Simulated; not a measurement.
# BSiHO (triplet): PBE, r2SCAN, B97M-V, PBE0, B3LYP over vertical spin and charge gaps and displaced geometries, cc-pVDZ

Aim: run BSiHO (triplet) with these functionals over vertical spin and charge gaps and displaced geometries, and hold them against the top wave-function level at the same points.

Method: cc-pVDZ, all electrons in the functionals; program: unnamed code, Gaussian basis.

To be run: PBE, r2SCAN, B97M-V, PBE0, B3LYP, at charge 0, triplet; charge 0, singlet; charge 0, quintet; charge 1, doublet; charge 1, quartet; displaced geometry v1; displaced geometry v2 (not every functional at every point).

27 further runs of the same task are left out: 9 that didn't finish, 18 set aside as unsound or not needed.

## (1) The geometry

The geometry is a PBE0/def2-TZVP stationary point (not a proven minimum).

4 atoms, charge 0, spin multiplicity 3.

Atoms are counted from 1 here; the program's logs count them from 0.

Bond lengths: B1–O2 1.301 Å, B1–H4 1.196 Å, O2–Si3 1.661 Å. Angles: O2–B1–H4 128.4°, B1–O2–Si3 176.8°.

No dispersion term is added; B97M-V holds VV10 nonlocal correlation. B3LYP takes the VWN-RPA correlation.

The geometry shown and the zero of energy belong to the point charge 0, triplet. The yardstick, UCCSDT(Q), and other wave-function levels (R restricted, U unrestricted, valence and pair active spaces) come from earlier runs.

## (2) PBE, charge 0, triplet

in.yaml reads:

```yaml
crystal:
  periodic: [false, false, false]
  atoms:
    - {symbol: B, position_ang: [0.000012, -0.289616, 0.856663]}
    - {symbol: O, position_ang: [-0.000018, -0.171632, -0.439229]}
    - {symbol: Si, position_ang: [0.000003, -0.114843, -2.099559]}
    - {symbol: H, position_ang: [0.000004, 0.576091, 1.682126]}
basis:
  gaussian: {orbitals: cc-pVDZ}
magnetization: {spin_polarized: true, initial_magnetization: 2}
hamiltonian: {xc: {name: PBE}}
output: {orbitals: {seedname: orbitals}}
```

Command:

```bash
> dft run in.yaml --threads 1 --pin off --events-out ev --progress --plain --max-ram 2393MiB
```

The log of the run, shortened:

```text
Functional definition: PBE
  name "PBE"
  cite "Perdew, Burke & Ernzerhof, Phys. Rev. Lett. 77, 3865 (1996) doi:10.1103/PhysRevLett.77.3865"
  parent pbe
[...]
585 factors; their error is unknown
[...]
mean field -10607.85339312 eV, -389.8314219358 hartree, gradient 6.2e-5 eV, S^2 2.015024; 2 other end points of the search recorded, 0 dependent functions left out
reference -10607.85342390 eV, -389.8314230672 hartree; 15, 13 occupied and 36, 38 virtual orbitals, 585 factors
Total energy: -10607.85342390 eV, -389.8314230672 hartree
```

Run time: 3.1 s. Hardware: 1 thread of Arm Neoverse N1, shared host.

From the report: ⟨S²⟩ of the determinant 2.015 (pure triplet: 2.00).

## (3) PBE, charge 0, singlet

Changes to in.yaml since step 2:

```diff
@@ -9,3 +9,3 @@
   gaussian: {orbitals: cc-pVDZ}
-magnetization: {spin_polarized: true, initial_magnetization: 2}
+magnetization: {spin_polarized: true, initial_magnetization: 0}
 hamiltonian: {xc: {name: PBE}}
```

Same command.

The log of the run, shortened:

```text
Functional definition: PBE
  name "PBE"
  cite "Perdew, Burke & Ernzerhof, Phys. Rev. Lett. 77, 3865 (1996) doi:10.1103/PhysRevLett.77.3865"
  parent pbe
[...]
585 factors; their error is unknown
[...]
mean field -10607.66957512 eV, -389.8246667490 hartree, gradient 3.2e-6 eV, S^2 1.008203; 9 other end points of the search recorded, 0 dependent functions left out
reference -10607.66960454 eV, -389.8246678300 hartree; 14, 14 occupied and 37, 37 virtual orbitals, 585 factors
Total energy: -10607.66960454 eV, -389.8246678300 hartree
```

Run time: 15 s. Hardware: 1 thread of Arm Neoverse N1, shared host.

From the report: ⟨S²⟩ of the determinant 1.008 (pure singlet: 0.00). The determinant is far from a pure spin state, so its energy mixes those of several spin states (harmless only where they are near-degenerate, as at dissociation).

From charge 0, triplet: +17.7 kJ/mol.

## (4) PBE, charge 0, quintet

Changes to in.yaml since step 3:

```diff
@@ -9,3 +9,3 @@
   gaussian: {orbitals: cc-pVDZ}
-magnetization: {spin_polarized: true, initial_magnetization: 0}
+magnetization: {spin_polarized: true, initial_magnetization: 4}
 hamiltonian: {xc: {name: PBE}}
```

The command is unchanged.

The log of the run, shortened:

```text
Functional definition: PBE
  name "PBE"
  cite "Perdew, Burke & Ernzerhof, Phys. Rev. Lett. 77, 3865 (1996) doi:10.1103/PhysRevLett.77.3865"
  parent pbe
[...]
585 factors; their error is unknown
[...]
mean field -10603.62896011 eV, -389.6761768861 hartree, gradient 2.6e-5 eV, S^2 6.002995; 1 other end points of the search recorded, 0 dependent functions left out
reference -10603.62899142 eV, -389.6761780368 hartree; 16, 12 occupied and 35, 39 virtual orbitals, 585 factors
Total energy: -10603.62899142 eV, -389.6761780368 hartree
```

It took 2.3 s on 1 thread of Arm Neoverse N1, shared host.

From the report: ⟨S²⟩ of the determinant 6.003 (pure quintet: 6.00).

From charge 0, triplet: +407.6 kJ/mol.

## (5) PBE, charge 1, doublet

Changes to in.yaml since step 4:

```diff
@@ -9,3 +9,4 @@
   gaussian: {orbitals: cc-pVDZ}
-magnetization: {spin_polarized: true, initial_magnetization: 4}
+total_charge: 1
+magnetization: {spin_polarized: true, initial_magnetization: 1}
 hamiltonian: {xc: {name: PBE}}
```

Launched as before.

The log of the run, shortened:

```text
Functional definition: PBE
  name "PBE"
  cite "Perdew, Burke & Ernzerhof, Phys. Rev. Lett. 77, 3865 (1996) doi:10.1103/PhysRevLett.77.3865"
  parent pbe
[...]
585 factors; their error is unknown
[...]
mean field -10600.88052718 eV, -389.5751738391 hartree, gradient 1.4e-5 eV, S^2 0.760210; 3 other end points of the search recorded, 0 dependent functions left out
reference -10600.88055931 eV, -389.5751750199 hartree; 14, 13 occupied and 37, 38 virtual orbitals, 585 factors
Total energy: -10600.88055931 eV, -389.5751750199 hartree
```

Run time: 3.2 s. Hardware: 1 thread of Arm Neoverse N1, shared host.

From the report: ⟨S²⟩ of the determinant 0.760 (pure doublet: 0.75).

From charge 0, triplet: +672.8 kJ/mol.

## (6) PBE, charge 1, quartet

Changes to in.yaml since step 5:

```diff
@@ -10,3 +10,3 @@
 total_charge: 1
-magnetization: {spin_polarized: true, initial_magnetization: 1}
+magnetization: {spin_polarized: true, initial_magnetization: 3}
 hamiltonian: {xc: {name: PBE}}
```

Same command.

The log of the run, shortened:

```text
Functional definition: PBE
  name "PBE"
  cite "Perdew, Burke & Ernzerhof, Phys. Rev. Lett. 77, 3865 (1996) doi:10.1103/PhysRevLett.77.3865"
  parent pbe
[...]
585 factors; their error is unknown
[...]
mean field -10597.11349502 eV, -389.4367379604 hartree, gradient 9.4e-6 eV, S^2 3.762787; 2 other end points of the search recorded, 0 dependent functions left out
reference -10597.11353027 eV, -389.4367392561 hartree; 15, 12 occupied and 36, 39 virtual orbitals, 585 factors
Total energy: -10597.11353027 eV, -389.4367392561 hartree
```

Wall time 2.9 s (1 thread of Arm Neoverse N1, shared host).

From the report: ⟨S²⟩ of the determinant 3.763 (pure quartet: 3.75).

From charge 0, triplet: +1036.2 kJ/mol.

## (7) PBE, displaced geometry v1

in.yaml reads:

```yaml
crystal:
  periodic: [false, false, false]
  atoms:
    - {symbol: B, position_ang: [0.002349, -0.291461, 0.878884]}
    - {symbol: O, position_ang: [0.001486, -0.189619, -0.428162]}
    - {symbol: Si, position_ang: [0.049471, -0.073520, -2.131105]}
    - {symbol: H, position_ang: [-0.053305, 0.554600, 1.680383]}
basis:
  gaussian: {orbitals: cc-pVDZ}
magnetization: {spin_polarized: true, initial_magnetization: 2}
hamiltonian: {xc: {name: PBE}}
output: {orbitals: {seedname: orbitals}}
```

The command is unchanged.

The log of the run, shortened:

```text
Functional definition: PBE
  name "PBE"
  cite "Perdew, Burke & Ernzerhof, Phys. Rev. Lett. 77, 3865 (1996) doi:10.1103/PhysRevLett.77.3865"
  parent pbe
[...]
585 factors; their error is unknown
[...]
mean field -10607.89702001 eV, -389.8330251947 hartree, gradient 3.8e-5 eV, S^2 2.015835; 2 other end points of the search recorded, 0 dependent functions left out
reference -10607.89705070 eV, -389.8330263225 hartree; 15, 13 occupied and 36, 38 virtual orbitals, 585 factors
Total energy: -10607.89705070 eV, -389.8330263225 hartree
```

Run time: 3 s. Hardware: 1 thread of Arm Neoverse N1, shared host.

From the report: ⟨S²⟩ of the determinant 2.016 (pure triplet: 2.00).

From charge 0, triplet: -4.2 kJ/mol.

## (8) PBE, displaced geometry v2

in.yaml reads:

```yaml
crystal:
  periodic: [false, false, false]
  atoms:
    - {symbol: B, position_ang: [0.064580, -0.265867, 0.847504]}
    - {symbol: O, position_ang: [-0.100324, -0.139509, -0.436794]}
    - {symbol: Si, position_ang: [-0.023683, -0.115144, -2.105304]}
    - {symbol: H, position_ang: [0.059427, 0.520520, 1.694595]}
basis:
  gaussian: {orbitals: cc-pVDZ}
magnetization: {spin_polarized: true, initial_magnetization: 2}
hamiltonian: {xc: {name: PBE}}
output: {orbitals: {seedname: orbitals}}
```

Same command.

The log of the run, shortened:

```text
Functional definition: PBE
  name "PBE"
  cite "Perdew, Burke & Ernzerhof, Phys. Rev. Lett. 77, 3865 (1996) doi:10.1103/PhysRevLett.77.3865"
  parent pbe
[...]
585 factors; their error is unknown
[...]
mean field -10607.82331440 eV, -389.8303165632 hartree, gradient 5.7e-5 eV, S^2 2.015144; 2 other end points of the search recorded, 0 dependent functions left out
reference -10607.82334543 eV, -389.8303177037 hartree; 15, 13 occupied and 36, 38 virtual orbitals, 585 factors
Total energy: -10607.82334543 eV, -389.8303177037 hartree
```

Run time: 3.2 s. Hardware: 1 thread of Arm Neoverse N1, shared host.

From the report: ⟨S²⟩ of the determinant 2.015 (pure triplet: 2.00).

From charge 0, triplet: +2.9 kJ/mol.

## (9) r2SCAN, charge 0, triplet

in.yaml reads:

```yaml
crystal:
  periodic: [false, false, false]
  atoms:
    - {symbol: B, position_ang: [0.000012, -0.289616, 0.856663]}
    - {symbol: O, position_ang: [-0.000018, -0.171632, -0.439229]}
    - {symbol: Si, position_ang: [0.000003, -0.114843, -2.099559]}
    - {symbol: H, position_ang: [0.000004, 0.576091, 1.682126]}
basis:
  gaussian: {orbitals: cc-pVDZ}
magnetization: {spin_polarized: true, initial_magnetization: 2}
hamiltonian: {xc: {name: r2SCAN}}
```

The command is unchanged.

The log of the run, shortened:

```text
Functional definition: r2SCAN
  name "r2SCAN"
  cite "Furness, Kaplan, Ning, Perdew & Sun, J. Phys. Chem. Lett. 11, 8208 (2020) doi:10.1021/acs.jpclett.0c02405"
  cite "Furness, Kaplan, Ning, Perdew & Sun, J. Phys. Chem. Lett. 11, 9248 (2020) doi:10.1021/acs.jpclett.0c03077"
  parent r2scan
[...]
585 factors; their error is unknown
[...]
mean field -10612.89903656 eV, -390.0168459124 hartree, gradient 3.0e-5 eV, S^2 2.028118; 2 other end points of the search recorded, 0 dependent functions left out
reference -10612.89904691 eV, -390.0168462925 hartree; 15, 13 occupied and 36, 38 virtual orbitals, 585 factors
Total energy: -10612.89904691 eV, -390.0168462925 hartree
```

It took 8 s on 1 thread of Arm Neoverse N1, shared host.

From the report: ⟨S²⟩ of the determinant 2.028 (pure triplet: 2.00).

## (10) r2SCAN, charge 0, singlet

Changes to in.yaml since step 9:

```diff
@@ -9,3 +9,4 @@
   gaussian: {orbitals: cc-pVDZ}
-magnetization: {spin_polarized: true, initial_magnetization: 2}
+magnetization: {spin_polarized: true, initial_magnetization: 0}
 hamiltonian: {xc: {name: r2SCAN}}
+output: {forces: true}
```

Same command.

The log of the run:

```text
Functional definition: r2SCAN
  name "r2SCAN"
  cite "Furness, Kaplan, Ning, Perdew & Sun, J. Phys. Chem. Lett. 11, 8208 (2020) doi:10.1021/acs.jpclett.0c02405"
  cite "Furness, Kaplan, Ning, Perdew & Sun, J. Phys. Chem. Lett. 11, 9248 (2020) doi:10.1021/acs.jpclett.0c03077"
  parent r2scan
  parameter k0 = 0.174
  parameter k1 = 0.065
  parameter a1 = 4.9479
  exchange = r2scan_x(k0 = k0, k1 = k1, a1 = a1)
  correlation = r2scan_c
585 factors; their error is unknown
mean field evaluation 1: about -10602.1114 eV, gradient 3.9e1 eV
mean field evaluation 2: about -10515.7747 eV, gradient 1.2e2 eV
mean field evaluation 4: about -10603.5663 eV, gradient 3.0e1 eV
mean field evaluation 8: about -10612.1483 eV, gradient 4.5e-1 eV
mean field evaluation 16: about -10612.1250 eV, gradient 4.8e-4 eV
mean field evaluation 32: about -10612.7464 eV, gradient 6.4e-2 eV
mean field evaluation 64: about -10612.4243 eV, gradient 6.6e-3 eV
mean field -10612.74695340 eV, -390.0112569591 hartree, gradient 6.5e-6 eV, S^2 1.016623; 8 other end points of the search recorded, 0 dependent functions left out
the calculation of the forces begins
reference -10612.74696355 eV, -390.0112573322 hartree; 14, 14 occupied and 37, 37 virtual orbitals, 585 factors
Total energy: -10612.74696355 eV, -390.0112573322 hartree
Atom 0 at     0.000012    -0.289616     0.856663 Å, force    -0.000017    -0.132787     0.346515 eV/Å
Atom 1 at    -0.000018    -0.171632    -0.439229 Å, force     0.000022    -0.051996     1.036341 eV/Å
Atom 2 at     0.000003    -0.114843    -2.099559 Å, force    -0.000004     0.054911    -1.573425 eV/Å
Atom 3 at     0.000004     0.576091     1.682126 Å, force    -0.000001     0.129872     0.190568 eV/Å
Dipole moment:     0.000002     0.064633     0.071523 e Å
```

It took 26 s on 1 thread of Arm Neoverse N1, shared host.

From the report: ⟨S²⟩ of the determinant 1.017 (pure singlet: 0.00). The determinant is far from a pure spin state, so its energy mixes those of several spin states (harmless only where they are near-degenerate, as at dissociation).

From charge 0, triplet: +14.7 kJ/mol.

## (11) r2SCAN, charge 0, quintet

Changes to in.yaml since step 10:

```diff
@@ -9,4 +9,3 @@
   gaussian: {orbitals: cc-pVDZ}
-magnetization: {spin_polarized: true, initial_magnetization: 0}
+magnetization: {spin_polarized: true, initial_magnetization: 4}
 hamiltonian: {xc: {name: r2SCAN}}
-output: {forces: true}
```

Launched as before.

The log of the run, shortened:

```text
Functional definition: r2SCAN
  name "r2SCAN"
  cite "Furness, Kaplan, Ning, Perdew & Sun, J. Phys. Chem. Lett. 11, 8208 (2020) doi:10.1021/acs.jpclett.0c02405"
  cite "Furness, Kaplan, Ning, Perdew & Sun, J. Phys. Chem. Lett. 11, 9248 (2020) doi:10.1021/acs.jpclett.0c03077"
  parent r2scan
[...]
585 factors; their error is unknown
[...]
mean field -10609.14224196 eV, -389.8787862571 hartree, gradient 3.8e-5 eV, S^2 6.005124; 0 other end points of the search recorded, 0 dependent functions left out
reference -10609.14225289 eV, -389.8787866587 hartree; 16, 12 occupied and 35, 39 virtual orbitals, 585 factors
Total energy: -10609.14225289 eV, -389.8787866587 hartree
```

Wall time 5 s (1 thread of Arm Neoverse N1, shared host).

From the report: ⟨S²⟩ of the determinant 6.005 (pure quintet: 6.00).

From charge 0, triplet: +362.5 kJ/mol.

## (12) r2SCAN, charge 1, doublet

Changes to in.yaml since step 11:

```diff
@@ -9,3 +9,4 @@
   gaussian: {orbitals: cc-pVDZ}
-magnetization: {spin_polarized: true, initial_magnetization: 4}
+total_charge: 1
+magnetization: {spin_polarized: true, initial_magnetization: 1}
 hamiltonian: {xc: {name: r2SCAN}}
```

Launched as before.

The log of the run, shortened:

```text
Functional definition: r2SCAN
  name "r2SCAN"
  cite "Furness, Kaplan, Ning, Perdew & Sun, J. Phys. Chem. Lett. 11, 8208 (2020) doi:10.1021/acs.jpclett.0c02405"
  cite "Furness, Kaplan, Ning, Perdew & Sun, J. Phys. Chem. Lett. 11, 9248 (2020) doi:10.1021/acs.jpclett.0c03077"
  parent r2scan
[...]
585 factors; their error is unknown
[...]
mean field -10605.84652235 eV, -389.7576707952 hartree, gradient 2.6e-5 eV, S^2 0.771045; 3 other end points of the search recorded, 0 dependent functions left out
reference -10605.84653329 eV, -389.7576711972 hartree; 14, 13 occupied and 37, 38 virtual orbitals, 585 factors
Total energy: -10605.84653329 eV, -389.7576711972 hartree
```

Wall time 8 s (1 thread of Arm Neoverse N1, shared host).

From the report: ⟨S²⟩ of the determinant 0.771 (pure doublet: 0.75).

From charge 0, triplet: +680.5 kJ/mol.

## (13) r2SCAN, charge 1, quartet

Changes to in.yaml since step 12:

```diff
@@ -10,3 +10,3 @@
 total_charge: 1
-magnetization: {spin_polarized: true, initial_magnetization: 1}
+magnetization: {spin_polarized: true, initial_magnetization: 3}
 hamiltonian: {xc: {name: r2SCAN}}
```

Launched as before.

The log of the run, shortened:

```text
Functional definition: r2SCAN
  name "r2SCAN"
  cite "Furness, Kaplan, Ning, Perdew & Sun, J. Phys. Chem. Lett. 11, 8208 (2020) doi:10.1021/acs.jpclett.0c02405"
  cite "Furness, Kaplan, Ning, Perdew & Sun, J. Phys. Chem. Lett. 11, 9248 (2020) doi:10.1021/acs.jpclett.0c03077"
  parent r2scan
[...]
585 factors; their error is unknown
[...]
mean field -10602.43643934 eV, -389.6323525562 hartree, gradient 4.4e-5 eV, S^2 3.776197; 2 other end points of the search recorded, 0 dependent functions left out
reference -10602.43645102 eV, -389.6323529855 hartree; 15, 12 occupied and 36, 39 virtual orbitals, 585 factors
Total energy: -10602.43645102 eV, -389.6323529855 hartree
```

Run time: 7 s. Hardware: 1 thread of Arm Neoverse N1, shared host.

From the report: ⟨S²⟩ of the determinant 3.776 (pure quartet: 3.75).

From charge 0, triplet: +1009.5 kJ/mol.

## (14) r2SCAN, displaced geometry v1

in.yaml reads:

```yaml
crystal:
  periodic: [false, false, false]
  atoms:
    - {symbol: B, position_ang: [0.002349, -0.291461, 0.878884]}
    - {symbol: O, position_ang: [0.001486, -0.189619, -0.428162]}
    - {symbol: Si, position_ang: [0.049471, -0.073520, -2.131105]}
    - {symbol: H, position_ang: [-0.053305, 0.554600, 1.680383]}
basis:
  gaussian: {orbitals: cc-pVDZ}
magnetization: {spin_polarized: true, initial_magnetization: 2}
hamiltonian: {xc: {name: r2SCAN}}
```

Same command.

The log of the run, shortened:

```text
Functional definition: r2SCAN
  name "r2SCAN"
  cite "Furness, Kaplan, Ning, Perdew & Sun, J. Phys. Chem. Lett. 11, 8208 (2020) doi:10.1021/acs.jpclett.0c02405"
  cite "Furness, Kaplan, Ning, Perdew & Sun, J. Phys. Chem. Lett. 11, 9248 (2020) doi:10.1021/acs.jpclett.0c03077"
  parent r2scan
[...]
585 factors; their error is unknown
[...]
mean field -10612.92304682 eV, -390.0177282730 hartree, gradient 5.8e-5 eV, S^2 2.030026; 2 other end points of the search recorded, 0 dependent functions left out
reference -10612.92305720 eV, -390.0177286546 hartree; 15, 13 occupied and 36, 38 virtual orbitals, 585 factors
Total energy: -10612.92305720 eV, -390.0177286546 hartree
```

It took 7 s on 1 thread of Arm Neoverse N1, shared host.

From the report: ⟨S²⟩ of the determinant 2.030 (pure triplet: 2.00).

From charge 0, triplet: -2.3 kJ/mol.

## (15) r2SCAN, displaced geometry v2

in.yaml reads:

```yaml
crystal:
  periodic: [false, false, false]
  atoms:
    - {symbol: B, position_ang: [0.064580, -0.265867, 0.847504]}
    - {symbol: O, position_ang: [-0.100324, -0.139509, -0.436794]}
    - {symbol: Si, position_ang: [-0.023683, -0.115144, -2.105304]}
    - {symbol: H, position_ang: [0.059427, 0.520520, 1.694595]}
basis:
  gaussian: {orbitals: cc-pVDZ}
magnetization: {spin_polarized: true, initial_magnetization: 2}
hamiltonian: {xc: {name: r2SCAN}}
output: {forces: true}
```

Launched as before.

The log of the run:

```text
Functional definition: r2SCAN
  name "r2SCAN"
  cite "Furness, Kaplan, Ning, Perdew & Sun, J. Phys. Chem. Lett. 11, 8208 (2020) doi:10.1021/acs.jpclett.0c02405"
  cite "Furness, Kaplan, Ning, Perdew & Sun, J. Phys. Chem. Lett. 11, 9248 (2020) doi:10.1021/acs.jpclett.0c03077"
  parent r2scan
  parameter k0 = 0.174
  parameter k1 = 0.065
  parameter a1 = 4.9479
  exchange = r2scan_x(k0 = k0, k1 = k1, a1 = a1)
  correlation = r2scan_c
585 factors; their error is unknown
mean field evaluation 1: about -10606.2095 eV, gradient 3.6e1 eV
mean field evaluation 2: about -10542.4330 eV, gradient 1.1e2 eV
mean field evaluation 4: about -10611.3489 eV, gradient 1.4e1 eV
mean field evaluation 8: about -10612.8946 eV, gradient 1.9e-1 eV
mean field evaluation 16: about -10612.8683 eV, gradient 9.2e-4 eV
mean field -10612.86828581 eV, -390.0157158431 hartree, gradient 7.0e-5 eV, S^2 2.028732; 2 other end points of the search recorded, 0 dependent functions left out
the calculation of the forces begins
reference -10612.86829618 eV, -390.0157162242 hartree; 15, 13 occupied and 36, 38 virtual orbitals, 585 factors
Total energy: -10612.86829618 eV, -390.0157162242 hartree
Atom 0 at     0.064580    -0.265867     0.847504 Å, force    -0.150948    -0.689988    -0.631463 eV/Å
Atom 1 at    -0.100324    -0.139509    -0.436794 Å, force     0.239872    -0.147920     1.034821 eV/Å
Atom 2 at    -0.023683    -0.115144    -2.105304 Å, force    -0.086344     0.057853    -1.362917 eV/Å
Atom 3 at     0.059427     0.520520     1.694595 Å, force    -0.002580     0.780055     0.959559 eV/Å
Dipole moment:     0.019797     0.047510     0.140059 e Å
```

Wall time 8 s (1 thread of Arm Neoverse N1, shared host).

From the report: ⟨S²⟩ of the determinant 2.029 (pure triplet: 2.00).

From charge 0, triplet: +3.0 kJ/mol.

## (16) B97M-V, charge 0, triplet

in.yaml reads:

```yaml
crystal:
  periodic: [false, false, false]
  atoms:
    - {symbol: B, position_ang: [0.000012, -0.289616, 0.856663]}
    - {symbol: O, position_ang: [-0.000018, -0.171632, -0.439229]}
    - {symbol: Si, position_ang: [0.000003, -0.114843, -2.099559]}
    - {symbol: H, position_ang: [0.000004, 0.576091, 1.682126]}
basis:
  gaussian: {orbitals: cc-pVDZ}
magnetization: {spin_polarized: true, initial_magnetization: 2}
hamiltonian: {xc: {name: B97M-V}}
```

The command is unchanged.

The log of the run, shortened:

```text
Functional definition: B97M-V
  name "B97M-V"
  cite "Mardirossian & Head-Gordon, J. Chem. Phys. 142, 074111 (2015) doi:10.1063/1.4907719"
  cite "Becke, J. Chem. Phys. 107, 8554 (1997) doi:10.1063/1.475007"
  cite "Vydrov & Van Voorhis, J. Chem. Phys. 133, 244103 (2010) doi:10.1063/1.3521275"
  # Of w^i u^j: cxij and so on, Table III.
[...]
  gx(w, u) = cx00 + cx01*u + cx02*u^2 + (cx10 + cx11*u)*w
[...]
  gos(w, u) = cos00 + cos01*u + cos03*u^3 + cos10*w + cos32*w^3*u^2
[...]
      + integral(e_c_pw_mod_opposite_spin*gos(b97_w_opposite, b97_u_opposite)) + vv10(b, c)
585 factors; their error is unknown
[...]
mean field -10612.62557917 eV, -390.0067965386 hartree, gradient 2.6e-5 eV, S^2 2.020393; 2 other end points of the search recorded, 0 dependent functions left out
reference -10612.62562448 eV, -390.0067982035 hartree; 15, 13 occupied and 36, 38 virtual orbitals, 585 factors
Total energy: -10612.62562448 eV, -390.0067982035 hartree
```

It took 12 s on 1 thread of Arm Neoverse N1, shared host.

From the report: ⟨S²⟩ of the determinant 2.020 (pure triplet: 2.00).

[end of part 1 of 3]
